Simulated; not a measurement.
A calculation on antiferromagnetic bcc Cr returned lattice constant a 3.074 Å, bulk modulus 97.8 GPa, magnetic moment 3.35 μB.

For reference: lattice constant a 2.877 Å (measured, corrected for temperature and zero-point phonon effects; as tabulated in Levämäki et al. (2014), arXiv:1402.3671); bulk modulus 194 GPa (measured, corrected for temperature and zero-point phonon effects, our sources range from 174 to 205; as tabulated in Levämäki et al. (2014), arXiv:1402.3671).

Problem. Which level of theory produced these numbers?
(A) PBE-D4
(B) PBE
(C) LC-ωPBE
(D) r²SCAN0

Solution. D, r²SCAN0

The others give: PBE-D4 2.838 Å, 206 GPa, 0.82 μB; PBE 2.866 Å, 183 GPa, 1.02 μB; LC-ωPBE 3.005 Å, 129 GPa, 3.06 μB.

Unless a cell is named, each level is at its own relaxed cell (LC-ωPBE 13.57, PBE 11.77, PBE-D4 11.43, r²SCAN0 14.52 Å³/atom).

Spin-polarised runs: PBE-D4 (opposed moments), PBE (opposed moments), LC-ωPBE (opposed moments), r²SCAN0 (opposed moments).

Caveats: the cell is over a tenth larger than the published one: the level's own overestimate first of all, though another phase or state, or a fault of the published cell, is possible (LC-ωPBE, r²SCAN0); the commensurate order stands in for chromium's spin-density wave, and the size of the moments varies much between levels (PBE-D4, PBE, LC-ωPBE, r²SCAN0). The program's density-functional and Hartree–Fock values are scalar-relativistic unless marked +SOC, with PAW data made under PBE.
